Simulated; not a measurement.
# Diethyl ether (C4H10O): a spread of methods and bases

Aim: run diethyl ether (C4H10O) under a spread of inputs, and see what each costs and gives.

Program: an electronic-structure code, Gaussian basis. Level of theory: the settings change from run to run. These are calculated values, not measurements.

## (1) The relaxed structure

The structure was relaxed beforehand with PBE0-D4 in a triple-zeta def2 set.

SMILES `CCOCC`, 15 atoms, charge 0, spin multiplicity 1.

Atoms are counted from 1 here; the program's logs count them from 0.

Bond lengths: C1–C2 1.508 Å, C1–H6 1.092 Å, C1–H7 1.092 Å, C1–H8 1.092 Å, C2–O3 1.406 Å, C2–H9 1.099 Å, C2–H10 1.102 Å, O3–C4 1.407 Å, C4–C5 1.516 Å, C4–H11 1.093 Å, C4–H12 1.101 Å, C5–H13 1.092 Å, C5–H14 1.092 Å, C5–H15 1.093 Å. Angles: C2–C1–H6 110.5°, C2–C1–H7 110.4°, C2–C1–H8 110.6°, H6–C1–H7 108.4°, H6–C1–H8 108.2°, H7–C1–H8 108.6°, C1–C2–O3 108.5°, C1–C2–H9 110.0°, C1–C2–H10 110.6°, O3–C2–H9 111.0°, O3–C2–H10 109.7°, H9–C2–H10 107.1°, C2–O3–C4 114.3°, O3–C4–C5 113.9°, O3–C4–H11 105.5°, O3–C4–H12 109.8°, C5–C4–H11 109.8°, C5–C4–H12 110.2° and more.

## (2) SVWN5/6-31G*

Set apart from the defaults: density fitting with cc-pVTZ-jkfit, a point charge of 2.00 e beside it.

Input file in.yaml:

```yaml
crystal:
  periodic: [false, false, false]
  atoms:
    - {symbol: C, position_ang: [-0.139550, 1.566247, -1.742920]}
    - {symbol: C, position_ang: [0.265895, 0.398138, -0.880097]}
    - {symbol: O, position_ang: [-0.808626, 0.074552, -0.032857]}
    - {symbol: C, position_ang: [-0.609875, -1.088149, 0.734541]}
    - {symbol: C, position_ang: [0.363596, -0.906517, 1.882816]}
    - {symbol: H, position_ang: [-0.385659, 2.431292, -1.123876]}
    - {symbol: H, position_ang: [0.674877, 1.843663, -2.415816]}
    - {symbol: H, position_ang: [-1.016325, 1.314600, -2.342736]}
    - {symbol: H, position_ang: [1.162567, 0.653671, -0.297743]}
    - {symbol: H, position_ang: [0.521899, -0.473169, -1.503985]}
    - {symbol: H, position_ang: [-1.595948, -1.354457, 1.123615]}
    - {symbol: H, position_ang: [-0.279819, -1.912542, 0.083538]}
    - {symbol: H, position_ang: [0.047328, -0.079746, 2.522620]}
    - {symbol: H, position_ang: [1.377892, -0.702917, 1.533384]}
    - {symbol: H, position_ang: [0.399750, -1.815462, 2.488717]}
basis:
  gaussian: {orbitals: "6-31G*", fitting: {mean_field: cc-pVTZ-jkfit}, point_charges: [{charge: 2.00, position_ang: [4.175, 0.919, 0.241]}]}
hamiltonian: {xc: {name: SVWN5}}
```

The run is started by

```bash
$ dft run in.yaml --threads 4 --pin off --events-out ev --progress --plain --max-ram 10444MiB
```

Output:

```text
Functional definition: SVWN5
  name "SVWN5"
  cite "Dirac, Proc. Camb. Phil. Soc. 26, 376 (1930) doi:10.1017/S0305004100016108"
  cite "Slater, Phys. Rev. 81, 385 (1951) doi:10.1103/PhysRev.81.385"
  cite "Vosko, Wilk & Nusair, Can. J. Phys. 58, 1200 (1980) doi:10.1139/p80-159"
  exchange = slater_x
  correlation = vwn5_c
695 factors; integrals over basis functions are off by at most 1.1e-1 eV
mean field evaluation 1: about -6290.8767 eV, gradient 7.0e1 eV
mean field evaluation 2: about -6276.9081 eV, gradient 1.0e2 eV
mean field evaluation 4: about -6302.5866 eV, gradient 7.7e0 eV
mean field evaluation 8: about -6302.6858 eV, gradient 1.2e-1 eV
mean field evaluation 16: about -6302.6858 eV, gradient 4.6e-5 eV
mean field -6302.68579963 eV, -231.6194310227 hartree, gradient 4.6e-5 eV, S^2 0.000000; 0 other end points of the search recorded, 0 dependent functions left out
reference -6302.68582331 eV, -231.6194318927 hartree; 21, 21 occupied and 74, 74 virtual orbitals, 695 factors
Total energy: -6302.68582331 eV, -231.6194318927 hartree
```

Wall time 0.2 s (4 threads of AMD EPYC 9R45, shared host).

## (3) RPBE/6-31G

Options: D3(BJ) with three-body dispersion, the search for lower states set to full.

Edit in.yaml of step 2 so:

```diff
@@ -19,3 +19,4 @@
 basis:
-  gaussian: {orbitals: "6-31G*", fitting: {mean_field: cc-pVTZ-jkfit}, point_charges: [{charge: 2.00, position_ang: [4.175, 0.919, 0.241]}]}
-hamiltonian: {xc: {name: SVWN5}}
+  gaussian: {orbitals: 6-31G}
+hamiltonian: {xc: {name: RPBE}, dispersion: d3bjatm}
+scf: {lower_state_search: full}
```

Same command.

Output:

```text
Functional definition: RPBE
  name "RPBE"
  cite "Hammer, Hansen & Nørskov, Phys. Rev. B 59, 7413 (1999) doi:10.1103/PhysRevB.59.7413"
  cite "Perdew, Burke & Ernzerhof, Phys. Rev. Lett. 77, 3865 (1996) doi:10.1103/PhysRevLett.77.3865"
  parameter kappa = 0.804
  parameter beta = 0.06672455060314922
  exchange = rpbe_x(kappa = kappa, mu = beta*pi^2/3)
  correlation = pbe_c(beta = beta)
903 factors; integrals over basis functions are off by at most 1.8e-4 eV
mean field evaluation 1: about -6346.8987 eV, gradient 6.2e1 eV
mean field evaluation 2: about -6346.8437 eV, gradient 6.2e1 eV
mean field evaluation 4: about -6355.9802 eV, gradient 1.5e1 eV
mean field evaluation 8: about -6356.3928 eV, gradient 5.9e-1 eV
mean field evaluation 16: about -6356.3938 eV, gradient 8.2e-6 eV
mean field -6356.39384382 eV, -233.5931652420 hartree, gradient 1.3e-5 eV, S^2 0.000000; 0 other end points of the search recorded, 0 dependent functions left out
reference -6356.39386759 eV, -233.5931661153 hartree; 21, 21 occupied and 44, 44 virtual orbitals, 903 factors
Total energy: -6357.58419383 eV, -233.6369097978 hartree
```

It took 0.3 s on 4 threads of AMD EPYC 9R45, shared host.

## (4) SPW92/6-31++G**

Edit in.yaml of step 3 so:

```diff
@@ -19,4 +19,3 @@
 basis:
-  gaussian: {orbitals: 6-31G}
-hamiltonian: {xc: {name: RPBE}, dispersion: d3bjatm}
-scf: {lower_state_search: full}
+  gaussian: {orbitals: "6-31++G**"}
+hamiltonian: {xc: {name: SPW92}}
```

Launched as before.

Output:

```text
Functional definition: SPW92
  name "SPW92"
  cite "Dirac, Proc. Camb. Phil. Soc. 26, 376 (1930) doi:10.1017/S0305004100016108"
  cite "Slater, Phys. Rev. 81, 385 (1951) doi:10.1103/PhysRev.81.385"
  cite "Perdew & Wang, Phys. Rev. B 45, 13244 (1992) doi:10.1103/PhysRevB.45.13244"
  exchange = slater_x
  correlation = pw_c
1558 factors; their error is unknown
mean field evaluation 1: about -6281.4514 eV, gradient 9.3e1 eV
mean field evaluation 2: about -6220.5047 eV, gradient 1.8e2 eV
mean field evaluation 4: about -6302.1155 eV, gradient 1.8e1 eV
mean field evaluation 8: about -6302.6746 eV, gradient 3.1e-1 eV
mean field evaluation 16: about -6302.5811 eV, gradient 4.3e-4 eV
mean field -6302.58112686 eV, -231.6155843692 hartree, gradient 2.0e-5 eV, S^2 0.000000; 0 other end points of the search recorded, 0 dependent functions left out
reference -6302.58121609 eV, -231.6155876483 hartree; 21, 21 occupied and 134, 134 virtual orbitals, 1558 factors
Total energy: -6302.58121609 eV, -231.6155876483 hartree
```

It took 0.35 s on 4 threads of AMD EPYC 9R45, shared host.

## (5) BLYP/def2-SVPD

Options: multiplicity 3, atoms shaken by 0.03 Å, finite nuclei, D3(BJ) with three-body dispersion, the search for lower states set to off.

Input file in.yaml:

```yaml
crystal:
  periodic: [false, false, false]
  atoms:
    - {symbol: C, position_ang: [-0.113428, 1.570712, -1.755823]}
    - {symbol: C, position_ang: [0.269218, 0.406968, -0.893733]}
    - {symbol: O, position_ang: [-0.782900, 0.078657, 0.029787]}
    - {symbol: C, position_ang: [-0.588703, -1.073161, 0.781147]}
    - {symbol: C, position_ang: [0.335703, -0.915596, 1.920567]}
    - {symbol: H, position_ang: [-0.393707, 2.402245, -1.042650]}
    - {symbol: H, position_ang: [0.673886, 1.857527, -2.386043]}
    - {symbol: H, position_ang: [-1.028608, 1.361310, -2.326188]}
    - {symbol: H, position_ang: [1.144460, 0.651579, -0.339243]}
    - {symbol: H, position_ang: [0.568386, -0.463743, -1.489687]}
    - {symbol: H, position_ang: [-1.550596, -1.395111, 1.137012]}
    - {symbol: H, position_ang: [-0.289345, -1.971280, 0.104311]}
    - {symbol: H, position_ang: [0.029001, -0.089930, 2.527943]}
    - {symbol: H, position_ang: [1.374444, -0.721261, 1.530341]}
    - {symbol: H, position_ang: [0.435661, -1.829168, 2.482086]}
basis:
  gaussian: {orbitals: def2-SVPD, nuclear_model: gaussian}
magnetization: {spin_polarized: true, initial_magnetization: 2}
hamiltonian: {xc: {name: BLYP}, dispersion: d3bjatm}
scf: {lower_state_search: off}
```

The command is unchanged.

Output:

```text
Functional definition: BLYP
  name "BLYP"
  cite "Becke, Phys. Rev. A 38, 3098 (1988) doi:10.1103/PhysRevA.38.3098"
  cite "Lee, Yang & Parr, Phys. Rev. B 37, 785 (1988) doi:10.1103/PhysRevB.37.785"
  parameter beta = 0.0042
  parameter a = 0.04918
  parameter b = 0.132
  parameter c = 0.2533
  parameter d = 0.349
  exchange = b88_x(beta = beta)
  correlation = lyp_c(a = a, b = b, c = c, d = d)
these checks for a lower state are left out or cut short: stability, starts, cluster_reference, orbital_swaps, neighbouring_geometries, increment
1501 factors; their error is unknown
mean field evaluation 1: about -6327.2214 eV, gradient 5.5e1 eV
mean field evaluation 2: about -6293.9005 eV, gradient 9.2e1 eV
mean field evaluation 4: about -6338.9614 eV, gradient 2.8e1 eV
mean field evaluation 8: about -6343.8156 eV, gradient 4.6e-1 eV
mean field evaluation 16: about -6343.7247 eV, gradient 3.5e-3 eV
mean field -6343.72470699 eV, -233.1275830510 hartree, gradient 4.8e-6 eV, S^2 2.002103; 0 other end points of the search recorded, 0 dependent functions left out
reference -6343.72511544 eV, -233.1275980613 hartree; 22, 20 occupied and 161, 163 virtual orbitals, 1501 factors
Total energy: -6344.25134499 eV, -233.1469366406 hartree
Checks for a lower state left out: stability, starts, cluster_reference, orbital_swaps, neighbouring_geometries, increment
```

Wall time 0.85 s (4 threads of AMD EPYC 9R45, shared host).

⟨S²⟩ 2.002.

## (6) PBE0-DH/def2-SVPD

Set apart from the defaults: charge +1, multiplicity 2, finite nuclei, a point charge of 2.00 e beside it.

Input file in.yaml:

```yaml
crystal:
  periodic: [false, false, false]
  atoms:
    - {symbol: C, position_ang: [-0.139550, 1.566247, -1.742920]}
    - {symbol: C, position_ang: [0.265895, 0.398138, -0.880097]}
    - {symbol: O, position_ang: [-0.808626, 0.074552, -0.032857]}
    - {symbol: C, position_ang: [-0.609875, -1.088149, 0.734541]}
    - {symbol: C, position_ang: [0.363596, -0.906517, 1.882816]}
    - {symbol: H, position_ang: [-0.385659, 2.431292, -1.123876]}
    - {symbol: H, position_ang: [0.674877, 1.843663, -2.415816]}
    - {symbol: H, position_ang: [-1.016325, 1.314600, -2.342736]}
    - {symbol: H, position_ang: [1.162567, 0.653671, -0.297743]}
    - {symbol: H, position_ang: [0.521899, -0.473169, -1.503985]}
    - {symbol: H, position_ang: [-1.595948, -1.354457, 1.123615]}
    - {symbol: H, position_ang: [-0.279819, -1.912542, 0.083538]}
    - {symbol: H, position_ang: [0.047328, -0.079746, 2.522620]}
    - {symbol: H, position_ang: [1.377892, -0.702917, 1.533384]}
    - {symbol: H, position_ang: [0.399750, -1.815462, 2.488717]}
basis:
  gaussian: {orbitals: def2-SVPD, nuclear_model: gaussian, point_charges: [{charge: 2.00, position_ang: [4.186, 0.471, -0.685]}]}
total_charge: 1
magnetization: {spin_polarized: true, initial_magnetization: 1}
hamiltonian: {xc: {name: PBE0-DH}}
output: {forces: true}
```

Same command.

Output:

```text
Functional definition: PBE0-DH
  name "PBE0-DH"
  cite "Brémond & Adamo, J. Chem. Phys. 135, 024106 (2011) doi:10.1063/1.3604569"
  cite "Perdew, Burke & Ernzerhof, Phys. Rev. Lett. 77, 3865 (1996) doi:10.1103/PhysRevLett.77.3865"
  parameter a = 1/2
  parameter c = 1/8
  exchange = (1 - a)*pbe_x + a*exact_x
  correlation = (1 - c)*pbe_c + c*(mp2_os + mp2_ss)
1819 factors; integrals over basis functions are off by at most 9.4e-4 eV
mean field evaluation 1: about -6317.7089 eV, gradient 4.2e1 eV
mean field evaluation 2: about -6317.9169 eV, gradient 4.2e1 eV
mean field evaluation 4: about -6326.0423 eV, gradient 1.2e1 eV
mean field evaluation 8: about -6327.3446 eV, gradient 9.0e-1 eV
mean field evaluation 16: about -6327.4276 eV, gradient 7.8e-2 eV
mean field evaluation 32: about -6327.4278 eV, gradient 7.1e-6 eV
mean field -6327.42776362 eV, -232.5286814285 hartree, gradient 2.1e-6 eV, S^2 0.758217; 3 other end points of the search recorded, 0 dependent functions left out
5 core orbitals not correlated: weight in the atoms' cores, before any rotation towards them, 1.000 or more for the frozen orbitals, at most 0.000 for the correlated occupied ones
reference -6327.42778816 eV, -232.5286823301 hartree; 16, 15 occupied and 162, 163 virtual orbitals, 1819 factors
second order -25.61250278 eV of doubles, -0.00000000 eV of singles
the calculation of the forces begins
Total energy: -6330.62935100 eV, -232.6463375947 hartree
Atom 0 at    -0.139550     1.566247    -1.742920 Å, force    -0.002467     0.121252     0.249765 eV/Å
Atom 1 at     0.265895     0.398138    -0.880097 Å, force    -0.648662     1.017278    -1.857125 eV/Å
Atom 2 at    -0.808626     0.074552    -0.032857 Å, force     1.356039    -0.985072     0.624927 eV/Å
Atom 3 at    -0.609875    -1.088149     0.734541 Å, force    -1.657720    -0.856224     0.019953 eV/Å
Atom 4 at     0.363596    -0.906517     1.882816 Å, force     0.523780     0.751352     0.598938 eV/Å
Atom 5 at    -0.385659     2.431292    -1.123876 Å, force    -0.019936     0.132527     0.024666 eV/Å
Atom 6 at     0.674877     1.843663    -2.415816 Å, force     0.060281     0.016698    -0.166775 eV/Å
Atom 7 at    -1.016325     1.314600    -2.342736 Å, force    -0.022335    -0.068111    -0.120719 eV/Å
Atom 8 at     1.162567     0.653671    -0.297743 Å, force     0.073947    -0.038157     0.812152 eV/Å
Atom 9 at     0.521899    -0.473169    -1.503985 Å, force    -0.293832    -0.328454     0.207059 eV/Å
Atom 10 at    -1.595948    -1.354457     1.123615 Å, force    -0.106547     0.170515     0.136646 eV/Å
Atom 11 at    -0.279819    -1.912542     0.083538 Å, force     0.231711     0.166645    -0.264536 eV/Å
Atom 12 at     0.047328    -0.079746     2.522620 Å, force    -0.117393     0.030848     0.098947 eV/Å
Atom 13 at     1.377892    -0.702917     1.533384 Å, force     0.215623    -0.041743    -0.149780 eV/Å
Atom 14 at     0.399750    -1.815462     2.488717 Å, force    -0.249398    -0.211177    -0.139766 eV/Å
Dipole moment:    -0.495327    -0.411604     0.188477 e Å
```

It took 7 s on 4 threads of AMD EPYC 9R45, shared host; peak memory 1.1 GiB.

Largest force 2.215 eV/Å, ⟨S²⟩ 0.758.

(Part 1 of 2 ends here.)
